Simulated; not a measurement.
# The chlorine atom (doublet): density functionals in aug-cc-pVTZ

Aim: run the chlorine atom (doublet) with a set of functionals in one basis and compare levels, spin and time.

The runs use an electronic-structure code, Gaussian basis; aug-cc-pVTZ, all electrons in the functionals, frozen cores in the correlation of double hybrids and RPA.

Plan: SPW92, PBE, BLYP, revPBE, r2SCAN, B97M-V, PBE0, B3LYP, r2SCANh, r2SCAN0, BHLYP, CAM-B3LYP, wB97X-V, wB97M-V, HSE06, B2PLYP, PBE-QIDH, RPA-PBE.

## (1) The atom

A free atom, in its lowest state of this spin that the program finds.

1 atom, charge 0, spin multiplicity 2.

No dispersion term is added; B97M-V, wB97X-V, wB97M-V hold VV10 nonlocal correlation. B3LYP takes the VWN-RPA correlation. HSE06 is the plane-wave form.

## (2) SPW92 (unrestricted)

Contents of in.yaml:

```yaml
crystal:
  periodic: [false, false, false]
  atoms:
    - {symbol: Cl, position_ang: [0.000000, 0.000000, 0.000000]}
basis:
  gaussian: {orbitals: aug-cc-pVTZ}
magnetization: {spin_polarized: true, initial_magnetization: 1}
hamiltonian: {xc: {name: SPW92}}
```

Started as:

```
$ dft run in.yaml --threads 1 --pin off --events-out ev --progress --plain --max-ram 2393MiB
```

Standard output:

```text
Functional definition: SPW92
  name "SPW92"
  cite "Dirac, Proc. Camb. Phil. Soc. 26, 376 (1930) doi:10.1017/S0305004100016108"
  cite "Slater, Phys. Rev. 81, 385 (1951) doi:10.1103/PhysRev.81.385"
  cite "Perdew & Wang, Phys. Rev. B 45, 13244 (1992) doi:10.1103/PhysRevB.45.13244"
  exchange = slater_x
  correlation = pw_c
344 factors; their error is unknown
mean field evaluation 1: about -12480.4641 eV, gradient 4.8e0 eV
mean field evaluation 2: about -12480.2867 eV, gradient 7.7e0 eV
mean field evaluation 4: about -12480.4763 eV, gradient 4.5e0 eV
mean field evaluation 8: about -12480.4958 eV, gradient 4.1e0 eV
mean field evaluation 16: about -12480.3313 eV, gradient 6.8e0 eV
mean field -12480.56583640 eV, -458.6523348562 hartree, gradient 2.1e-5 eV, S^2 0.751576; 1 other end points of the search recorded, 0 dependent functions left out
reference -12480.56587072 eV, -458.6523361175 hartree; 9, 8 occupied and 41, 42 virtual orbitals, 344 factors
Total energy: -12480.56587072 eV, -458.6523361175 hartree
```

Wall time 0.42 s (1 thread of Arm Neoverse V1, shared host).

From the report: ⟨S²⟩ of the determinant 0.752 (pure doublet: 0.75).

## (3) PBE (unrestricted)

in.yaml, as its differences from that of step 2:

```diff
@@ -7,2 +7,3 @@
 magnetization: {spin_polarized: true, initial_magnetization: 1}
-hamiltonian: {xc: {name: SPW92}}
+hamiltonian: {xc: {name: PBE}}
+output: {orbitals: {seedname: orbitals}}
```

Launched as before.

Standard output:

```text
Functional definition: PBE
  name "PBE"
  cite "Perdew, Burke & Ernzerhof, Phys. Rev. Lett. 77, 3865 (1996) doi:10.1103/PhysRevLett.77.3865"
  parent pbe
  parameter kappa = 0.804
  parameter beta = 0.06672455060314922
  exchange = pbe_x(kappa = kappa, mu = beta*pi^2/3)
  correlation = pbe_c(beta = beta)
344 factors; their error is unknown
mean field evaluation 1: about -12516.1999 eV, gradient 4.9e0 eV
mean field evaluation 2: about -12516.3001 eV, gradient 2.7e0 eV
mean field evaluation 4: about -12516.3336 eV, gradient 6.3e-2 eV
mean field evaluation 8: about -12516.3201 eV, gradient 5.1e-4 eV
mean field evaluation 16: about -12516.3201 eV, gradient 6.4e-6 eV
mean field evaluation 32: about -12516.3201 eV, gradient 5.6e-5 eV
mean field -12516.32007972 eV, -459.9662790632 hartree, gradient 5.6e-5 eV, S^2 0.753134; 2 other end points of the search recorded, 0 dependent functions left out
reference -12516.32011887 eV, -459.9662805021 hartree; 9, 8 occupied and 41, 42 virtual orbitals, 344 factors
Total energy: -12516.32011887 eV, -459.9662805021 hartree
```

It took 0.78 s on 1 thread of Arm Neoverse V1, shared host.

From the report: ⟨S²⟩ of the determinant 0.753 (pure doublet: 0.75).

## (4) BLYP (unrestricted)

in.yaml, as its differences from that of step 3:

```diff
@@ -7,3 +7,2 @@
 magnetization: {spin_polarized: true, initial_magnetization: 1}
-hamiltonian: {xc: {name: PBE}}
-output: {orbitals: {seedname: orbitals}}
+hamiltonian: {xc: {name: BLYP}}
```

Launched as before.

Standard output:

```text
Functional definition: BLYP
  name "BLYP"
  cite "Becke, Phys. Rev. A 38, 3098 (1988) doi:10.1103/PhysRevA.38.3098"
  cite "Lee, Yang & Parr, Phys. Rev. B 37, 785 (1988) doi:10.1103/PhysRevB.37.785"
  parameter beta = 0.0042
  parameter a = 0.04918
  parameter b = 0.132
  parameter c = 0.2533
  parameter d = 0.349
  exchange = b88_x(beta = beta)
  correlation = lyp_c(a = a, b = b, c = c, d = d)
344 factors; their error is unknown
mean field evaluation 1: about -12521.4284 eV, gradient 4.9e0 eV
mean field evaluation 2: about -12521.5134 eV, gradient 3.1e0 eV
mean field evaluation 4: about -12521.5570 eV, gradient 5.8e-2 eV
mean field evaluation 8: about -12521.5433 eV, gradient 2.0e-4 eV
mean field evaluation 16: about -12521.5433 eV, gradient 7.7e-6 eV
mean field evaluation 32: about -12521.5433 eV, gradient 7.7e-6 eV
mean field -12521.54329858 eV, -460.1582288161 hartree, gradient 3.9e-5 eV, S^2 0.752604; 2 other end points of the search recorded, 0 dependent functions left out
reference -12521.54353353 eV, -460.1582374503 hartree; 9, 8 occupied and 41, 42 virtual orbitals, 344 factors
Total energy: -12521.54353353 eV, -460.1582374503 hartree
```

Wall time 0.96 s (1 thread of Arm Neoverse V1, shared host).

From the report: ⟨S²⟩ of the determinant 0.753 (pure doublet: 0.75).

## (5) revPBE (unrestricted)

in.yaml, as its differences from that of step 4:

```diff
@@ -7,2 +7,2 @@
 magnetization: {spin_polarized: true, initial_magnetization: 1}
-hamiltonian: {xc: {name: BLYP}}
+hamiltonian: {xc: {name: revPBE}}
```

Launched as before.

Standard output:

```text
Functional definition: revPBE
  name "revPBE"
  cite "Zhang & Yang, Phys. Rev. Lett. 80, 890 (1998) doi:10.1103/PhysRevLett.80.890"
  cite "Perdew, Burke & Ernzerhof, Phys. Rev. Lett. 77, 3865 (1996) doi:10.1103/PhysRevLett.77.3865"
  parameter kappa = 1.245
  parameter beta = 0.06672455060314922
  exchange = pbe_x(kappa = kappa, mu = beta*pi^2/3)
  correlation = pbe_c(beta = beta)
344 factors; their error is unknown
mean field evaluation 1: about -12519.1334 eV, gradient 4.9e0 eV
mean field evaluation 2: about -12519.2365 eV, gradient 2.6e0 eV
mean field evaluation 4: about -12519.2676 eV, gradient 6.6e-2 eV
mean field evaluation 8: about -12519.2539 eV, gradient 5.0e-4 eV
mean field evaluation 16: about -12519.2539 eV, gradient 7.4e-6 eV
mean field evaluation 32: about -12519.2539 eV, gradient 7.0e-5 eV
mean field -12519.25392441 eV, -460.0740958671 hartree, gradient 7.0e-5 eV, S^2 0.753475; 2 other end points of the search recorded, 0 dependent functions left out
reference -12519.25397387 eV, -460.0740976846 hartree; 9, 8 occupied and 41, 42 virtual orbitals, 344 factors
Total energy: -12519.25397387 eV, -460.0740976846 hartree
```

Run time: 0.81 s. Hardware: 1 thread of Arm Neoverse V1, shared host.

From the report: ⟨S²⟩ of the determinant 0.753 (pure doublet: 0.75).

## (6) r2SCAN (unrestricted)

in.yaml, as its differences from that of step 5:

```diff
@@ -7,2 +7,2 @@
 magnetization: {spin_polarized: true, initial_magnetization: 1}
-hamiltonian: {xc: {name: revPBE}}
+hamiltonian: {xc: {name: r2SCAN}}
```

Launched as before.

Standard output:

```text
Functional definition: r2SCAN
  name "r2SCAN"
  cite "Furness, Kaplan, Ning, Perdew & Sun, J. Phys. Chem. Lett. 11, 8208 (2020) doi:10.1021/acs.jpclett.0c02405"
  cite "Furness, Kaplan, Ning, Perdew & Sun, J. Phys. Chem. Lett. 11, 9248 (2020) doi:10.1021/acs.jpclett.0c03077"
  parent r2scan
  parameter k0 = 0.174
  parameter k1 = 0.065
  parameter a1 = 4.9479
  exchange = r2scan_x(k0 = k0, k1 = k1, a1 = a1)
  correlation = r2scan_c
344 factors; their error is unknown
mean field evaluation 1: about -12520.4855 eV, gradient 4.9e0 eV
mean field evaluation 2: about -12520.6169 eV, gradient 1.9e0 eV
mean field evaluation 4: about -12520.6330 eV, gradient 7.0e-2 eV
mean field evaluation 8: about -12520.6207 eV, gradient 1.4e-3 eV
mean field evaluation 16: about -12520.6206 eV, gradient 1.0e-1 eV
mean field -12520.62066110 eV, -460.1243225138 hartree, gradient 2.1e-5 eV, S^2 0.756049; 1 other end points of the search recorded, 0 dependent functions left out
reference -12520.62067361 eV, -460.1243229737 hartree; 9, 8 occupied and 41, 42 virtual orbitals, 344 factors
Total energy: -12520.62067361 eV, -460.1243229737 hartree
```

It took 1.8 s on 1 thread of Arm Neoverse V1, shared host.

From the report: ⟨S²⟩ of the determinant 0.756 (pure doublet: 0.75).

## (7) B97M-V (unrestricted)

in.yaml, as its differences from that of step 6:

```diff
@@ -7,2 +7,2 @@
 magnetization: {spin_polarized: true, initial_magnetization: 1}
-hamiltonian: {xc: {name: r2SCAN}}
+hamiltonian: {xc: {name: B97M-V}}
```

Launched as before.

Standard output:

```text
Functional definition: B97M-V
  name "B97M-V"
  cite "Mardirossian & Head-Gordon, J. Chem. Phys. 142, 074111 (2015) doi:10.1063/1.4907719"
  cite "Becke, J. Chem. Phys. 107, 8554 (1997) doi:10.1063/1.475007"
  cite "Vydrov & Van Voorhis, J. Chem. Phys. 133, 244103 (2010) doi:10.1063/1.3521275"
  # Of w^i u^j: cxij and so on, Table III.
  parameter cx00 = 1.000
  parameter cx01 = 1.308
  parameter cx02 = 1.901
  parameter cx10 = 0.416
  parameter cx11 = 3.070
  parameter css00 = 1.000
  parameter css02 = -1.855
  parameter css10 = -5.668
  parameter css32 = -20.497
  parameter css42 = -20.364
  parameter cos00 = 1.000
  parameter cos01 = 1.573
  parameter cos03 = -6.298
  parameter cos10 = 2.535
  parameter cos32 = -6.427
  parameter b = 6.0
  parameter c = 0.01
  gx(w, u) = cx00 + cx01*u + cx02*u^2 + (cx10 + cx11*u)*w
  gss(w, u) = css00 + css02*u^2 + css10*w + (css32*w^3 + css42*w^4)*u^2
  gos(w, u) = cos00 + cos01*u + cos03*u^3 + cos10*w + cos32*w^3*u^2
  exchange = spin_sum(e_x_unif_s*gx(b97_w, b97_u_x))
  correlation = spin_sum(e_c_pw_mod_same_spin*gss(b97_w, b97_u_same))
      + integral(e_c_pw_mod_opposite_spin*gos(b97_w_opposite, b97_u_opposite)) + vv10(b, c)
344 factors; their error is unknown
mean field evaluation 1: about -12518.0808 eV, gradient 4.5e0 eV
mean field evaluation 2: about -12518.1794 eV, gradient 1.7e0 eV
mean field evaluation 4: about -12518.1925 eV, gradient 4.1e-2 eV
mean field evaluation 8: about -12518.1796 eV, gradient 7.2e-4 eV
mean field evaluation 16: about -12518.1796 eV, gradient 3.5e-2 eV
mean field -12518.17961411 eV, -460.0346156916 hartree, gradient 4.7e-6 eV, S^2 0.754374; 1 other end points of the search recorded, 0 dependent functions left out
reference -12518.17967129 eV, -460.0346177931 hartree; 9, 8 occupied and 41, 42 virtual orbitals, 344 factors
Total energy: -12518.17967129 eV, -460.0346177931 hartree
```

Run time: 2.3 s. Hardware: 1 thread of Arm Neoverse V1, shared host.

From the report: ⟨S²⟩ of the determinant 0.754 (pure doublet: 0.75).

## (8) PBE0 (unrestricted)

in.yaml, as its differences from that of step 7:

```diff
@@ -7,2 +7,3 @@
 magnetization: {spin_polarized: true, initial_magnetization: 1}
-hamiltonian: {xc: {name: B97M-V}}
+hamiltonian: {xc: {name: PBE0}}
+output: {orbitals: {seedname: orbitals}}
```

Same command.

Standard output:

```text
Functional definition: PBE0
  name "PBE0"
  cite "Adamo & Barone, J. Chem. Phys. 110, 6158 (1999) doi:10.1063/1.478522"
  cite "Perdew, Burke & Ernzerhof, Phys. Rev. Lett. 77, 3865 (1996) doi:10.1103/PhysRevLett.77.3865"
  parent pbe
  parameter a = 0.25
  parameter kappa = 0.804
  parameter beta = 0.06672455060314922
  exchange = (1 - a)*pbe_x(kappa = kappa, mu = beta*pi^2/3) + a*exact_x
  correlation = pbe_c(beta = beta)
376 factors; their error is unknown
mean field evaluation 1: about -12517.2606 eV, gradient 4.5e0 eV
mean field evaluation 2: about -12517.3683 eV, gradient 1.2e0 eV
mean field evaluation 4: about -12517.3764 eV, gradient 7.8e-2 eV
mean field evaluation 8: about -12517.3940 eV, gradient 1.1e-3 eV
mean field -12517.39404342 eV, -460.0057465011 hartree, gradient 1.1e-5 eV, S^2 0.754238; 0 other end points of the search recorded, 0 dependent functions left out
reference -12517.39407058 eV, -460.0057474993 hartree; 9, 8 occupied and 41, 42 virtual orbitals, 376 factors
Total energy: -12517.39407058 eV, -460.0057474993 hartree
```

Wall time 0.45 s (1 thread of Arm Neoverse V1, shared host).

From the report: ⟨S²⟩ of the determinant 0.754 (pure doublet: 0.75).

## (9) B3LYP (unrestricted)

in.yaml, as its differences from that of step 8:

```diff
@@ -7,3 +7,2 @@
 magnetization: {spin_polarized: true, initial_magnetization: 1}
-hamiltonian: {xc: {name: PBE0}}
-output: {orbitals: {seedname: orbitals}}
+hamiltonian: {xc: {name: B3LYP}}
```

Same command.

Standard output:

```text
Functional definition: B3LYP
  name "B3LYP"
  cite "Stephens, Devlin, Chabalowski & Frisch, J. Phys. Chem. 98, 11623 (1994) doi:10.1021/j100096a001"
  cite "Becke, Phys. Rev. A 38, 3098 (1988) doi:10.1103/PhysRevA.38.3098"
  cite "Lee, Yang & Parr, Phys. Rev. B 37, 785 (1988) doi:10.1103/PhysRevB.37.785"
  cite "Vosko, Wilk & Nusair, Can. J. Phys. 58, 1200 (1980) doi:10.1139/p80-159"
  parameter a0 = 0.2
  parameter ax = 0.72
  parameter ac = 0.81
  exchange = (1 - a0 - ax)*slater_x + ax*b88_x + a0*exact_x
  correlation = (1 - ac)*vwn_rpa_c + ac*lyp_c
362 factors; their error is unknown
mean field evaluation 1: about -12521.8910 eV, gradient 4.4e0 eV
mean field evaluation 2: about -12521.9852 eV, gradient 1.6e0 eV
mean field evaluation 4: about -12521.9971 eV, gradient 5.8e-2 eV
mean field evaluation 8: about -12522.0083 eV, gradient 8.6e-4 eV
mean field -12522.00833108 eV, -460.1753184450 hartree, gradient 5.0e-6 eV, S^2 0.753237; 0 other end points of the search recorded, 0 dependent functions left out
reference -12522.00850782 eV, -460.1753249402 hartree; 9, 8 occupied and 41, 42 virtual orbitals, 362 factors
Total energy: -12522.00850782 eV, -460.1753249402 hartree
```

It took 0.57 s on 1 thread of Arm Neoverse V1, shared host.

From the report: ⟨S²⟩ of the determinant 0.753 (pure doublet: 0.75).

## (10) r2SCANh (unrestricted)

in.yaml, as its differences from that of step 9:

```diff
@@ -7,2 +7,2 @@
 magnetization: {spin_polarized: true, initial_magnetization: 1}
-hamiltonian: {xc: {name: B3LYP}}
+hamiltonian: {xc: {name: r2SCANh}}
```

Launched as before.

Standard output:

```text
Functional definition: r2SCANh
  name "r2SCANh"
  cite "Bursch, Neugebauer, Ehlert & Grimme, J. Chem. Phys. 156, 134105 (2022) doi:10.1063/5.0086040"
  cite "Furness, Kaplan, Ning, Perdew & Sun, J. Phys. Chem. Lett. 11, 8208 (2020) doi:10.1021/acs.jpclett.0c02405"
  cite "Furness, Kaplan, Ning, Perdew & Sun, J. Phys. Chem. Lett. 11, 9248 (2020) doi:10.1021/acs.jpclett.0c03077"
  parent r2scan
  parameter a = 0.1
  parameter k0 = 0.174
  parameter k1 = 0.065
  parameter a1 = 4.9479
  exchange = (1 - a)*r2scan_x(k0 = k0, k1 = k1, a1 = a1) + a*exact_x
  correlation = r2scan_c
344 factors; their error is unknown
mean field evaluation 1: about -12520.4786 eV, gradient 4.8e0 eV
mean field evaluation 2: about -12520.6092 eV, gradient 1.5e0 eV
mean field evaluation 4: about -12520.6208 eV, gradient 7.3e-2 eV
mean field evaluation 8: about -12520.6205 eV, gradient 1.9e-3 eV
mean field -12520.62054924 eV, -460.1243184033 hartree, gradient 2.5e-5 eV, S^2 0.756222; 0 other end points of the search recorded, 0 dependent functions left out
reference -12520.62056033 eV, -460.1243188108 hartree; 9, 8 occupied and 41, 42 virtual orbitals, 344 factors
Total energy: -12520.62056033 eV, -460.1243188108 hartree
```

It took 1.1 s on 1 thread of Arm Neoverse V1, shared host.

From the report: ⟨S²⟩ of the determinant 0.756 (pure doublet: 0.75).

## (11) r2SCAN0 (unrestricted)

in.yaml, as its differences from that of step 10:

```diff
@@ -7,2 +7,2 @@
 magnetization: {spin_polarized: true, initial_magnetization: 1}
-hamiltonian: {xc: {name: r2SCANh}}
+hamiltonian: {xc: {name: r2SCAN0}}
```

The command is unchanged.

Standard output:

```text
Functional definition: r2SCAN0
  name "r2SCAN0"
  cite "Bursch, Neugebauer, Ehlert & Grimme, J. Chem. Phys. 156, 134105 (2022) doi:10.1063/5.0086040"
  cite "Furness, Kaplan, Ning, Perdew & Sun, J. Phys. Chem. Lett. 11, 8208 (2020) doi:10.1021/acs.jpclett.0c02405"
  cite "Furness, Kaplan, Ning, Perdew & Sun, J. Phys. Chem. Lett. 11, 9248 (2020) doi:10.1021/acs.jpclett.0c03077"
  parent r2scan
  parameter a = 0.25
  parameter k0 = 0.174
  parameter k1 = 0.065
  parameter a1 = 4.9479
  exchange = (1 - a)*r2scan_x(k0 = k0, k1 = k1, a1 = a1) + a*exact_x
  correlation = r2scan_c
376 factors; their error is unknown
mean field evaluation 1: about -12520.4651 eV, gradient 4.8e0 eV
mean field evaluation 2: about -12520.5954 eV, gradient 1.2e0 eV
mean field evaluation 4: about -12520.6048 eV, gradient 8.9e-2 eV
mean field evaluation 8: about -12520.6227 eV, gradient 3.7e-4 eV
mean field -12520.62274321 eV, -460.1243990300 hartree, gradient 4.7e-5 eV, S^2 0.756485; 0 other end points of the search recorded, 0 dependent functions left out
reference -12520.62275231 eV, -460.1243993644 hartree; 9, 8 occupied and 41, 42 virtual orbitals, 376 factors
Total energy: -12520.62275231 eV, -460.1243993644 hartree
```

It took 1.1 s on 1 thread of Arm Neoverse V1, shared host.

From the report: ⟨S²⟩ of the determinant 0.756 (pure doublet: 0.75).

## (12) BHLYP (unrestricted)

in.yaml, as its differences from that of step 11:

```diff
@@ -7,2 +7,2 @@
 magnetization: {spin_polarized: true, initial_magnetization: 1}
-hamiltonian: {xc: {name: r2SCAN0}}
+hamiltonian: {xc: {name: BHLYP}}
```

Launched as before.

Standard output:

```text
Functional definition: BHLYP
  name "BHLYP"
  cite "Becke, J. Chem. Phys. 98, 1372 (1993) doi:10.1063/1.464304"
  cite "Becke, Phys. Rev. A 38, 3098 (1988) doi:10.1103/PhysRevA.38.3098"
  cite "Lee, Yang & Parr, Phys. Rev. B 37, 785 (1988) doi:10.1103/PhysRevB.37.785"
  parameter a = 0.5
  exchange = (1 - a)*b88_x + a*exact_x
  correlation = lyp_c
410 factors; their error is unknown
mean field evaluation 1: about -12521.5658 eV, gradient 4.3e0 eV
mean field evaluation 2: about -12521.6694 eV, gradient 9.6e-1 eV
mean field evaluation 4: about -12521.6773 eV, gradient 7.9e-2 eV
mean field evaluation 8: about -12521.7261 eV, gradient 3.8e-4 eV
mean field -12521.72611259 eV, -460.1649471071 hartree, gradient 5.1e-5 eV, S^2 0.754659; 0 other end points of the search recorded, 0 dependent functions left out
reference -12521.72622843 eV, -460.1649513639 hartree; 9, 8 occupied and 41, 42 virtual orbitals, 410 factors
Total energy: -12521.72622843 eV, -460.1649513639 hartree
```

Run time: 0.48 s. Hardware: 1 thread of Arm Neoverse V1, shared host.

From the report: ⟨S²⟩ of the determinant 0.755 (pure doublet: 0.75).

## (13) CAM-B3LYP (unrestricted)

in.yaml, as its differences from that of step 12:

```diff
@@ -7,2 +7,2 @@
 magnetization: {spin_polarized: true, initial_magnetization: 1}
-hamiltonian: {xc: {name: BHLYP}}
+hamiltonian: {xc: {name: CAM-B3LYP}}
```

The command is unchanged.

Standard output:

```text
Functional definition: CAM-B3LYP
  name "CAM-B3LYP"
  cite "Yanai, Tew & Handy, Chem. Phys. Lett. 393, 51 (2004) doi:10.1016/j.cplett.2004.06.011"
  cite "Iikura, Tsuneda, Yanai & Hirao, J. Chem. Phys. 115, 3540 (2001) doi:10.1063/1.1383587"
  cite "Becke, Phys. Rev. A 38, 3098 (1988) doi:10.1103/PhysRevA.38.3098"
  cite "Lee, Yang & Parr, Phys. Rev. B 37, 785 (1988) doi:10.1103/PhysRevB.37.785"
  cite "Vosko, Wilk & Nusair, Can. J. Phys. 58, 1200 (1980) doi:10.1139/p80-159"
  parameter alpha = 0.19
  parameter beta = 0.46
  parameter omega = 0.33/bohr
  parameter ac = 0.81
  # Exact exchange under (alpha + beta erf(omega r))/r, Becke's under what is left of 1/r.
  exchange = (1 - alpha - beta)*b88_x + beta*b88_x_sr(omega) + alpha*exact_x + beta*exact_x_lr(omega)
  correlation = (1 - ac)*vwn5_c + ac*lyp_c
362 factors; their error is unknown
72 factors; integrals over basis functions are off by at most 1.2e-4 eV
mean field evaluation 1: about -12521.8816 eV, gradient 4.1e0 eV
mean field evaluation 2: about -12521.9717 eV, gradient 9.3e-1 eV
mean field evaluation 4: about -12521.9776 eV, gradient 8.0e-2 eV
mean field evaluation 8: about -12521.9875 eV, gradient 1.4e-3 eV
mean field -12521.98753721 eV, -460.1745542845 hartree, gradient 2.7e-5 eV, S^2 0.753313; 0 other end points of the search recorded, 0 dependent functions left out
reference -12521.98762298 eV, -460.1745574364 hartree; 9, 8 occupied and 41, 42 virtual orbitals, 362 factors
Total energy: -12521.98762298 eV, -460.1745574364 hartree
```

It took 0.57 s on 1 thread of Arm Neoverse V1, shared host.

From the report: ⟨S²⟩ of the determinant 0.753 (pure doublet: 0.75).

## (14) wB97X-V (unrestricted)

in.yaml, as its differences from that of step 13:

```diff
@@ -7,2 +7,2 @@
 magnetization: {spin_polarized: true, initial_magnetization: 1}
-hamiltonian: {xc: {name: CAM-B3LYP}}
+hamiltonian: {xc: {name: wB97X-V}}
```

The command is unchanged.

Standard output:

```text
Functional definition: wB97X-V
  name "wB97X-V"
  cite "Mardirossian & Head-Gordon, Phys. Chem. Chem. Phys. 16, 9904 (2014) doi:10.1039/C3CP54374A"
  cite "Becke, J. Chem. Phys. 107, 8554 (1997) doi:10.1063/1.475007"
  cite "Vydrov & Van Voorhis, J. Chem. Phys. 133, 244103 (2010) doi:10.1063/1.3521275"
  parameter omega = 0.3/bohr
  parameter cx = 0.167
  parameter cx1 = 0.603
  parameter cx2 = 1.194
  parameter css0 = 0.556
  parameter css1 = -0.257
  parameter cos0 = 1.219
  parameter cos1 = -1.850
  parameter b = 6.0
  parameter c = 0.01
  exchange = spin_sum(e_x_unif_sr(omega)*poly(b97_u_x, 1 - cx, cx1, cx2)) + cx*exact_x_sr(omega) + exact_x_lr(omega)
  correlation = spin_sum(e_c_pw_same_spin*poly(b97_u_same, css0, css1))
      + integral(e_c_pw_opposite_spin*poly(b97_u_opposite, cos0, cos1)) + vv10(b, c)
353 factors; their error is unknown
71 factors; integrals over basis functions are off by at most 5.0e-5 eV
mean field evaluation 1: about -12519.5301 eV, gradient 3.9e0 eV
mean field evaluation 2: about -12519.6095 eV, gradient 7.7e-1 eV
mean field evaluation 4: about -12519.6147 eV, gradient 4.3e-2 eV
mean field evaluation 8: about -12519.6224 eV, gradient 1.6e-3 eV
mean field -12519.62243740 eV, -460.0876384697 hartree, gradient 3.2e-5 eV, S^2 0.752880; 0 other end points of the search recorded, 0 dependent functions left out
reference -12519.62243584 eV, -460.0876384121 hartree; 9, 8 occupied and 41, 42 virtual orbitals, 353 factors
Total energy: -12519.62243584 eV, -460.0876384121 hartree
```

Run time: 1.2 s. Hardware: 1 thread of Arm Neoverse V1, shared host.

From the report: ⟨S²⟩ of the determinant 0.753 (pure doublet: 0.75).

(Continued in part 2 of 2.)
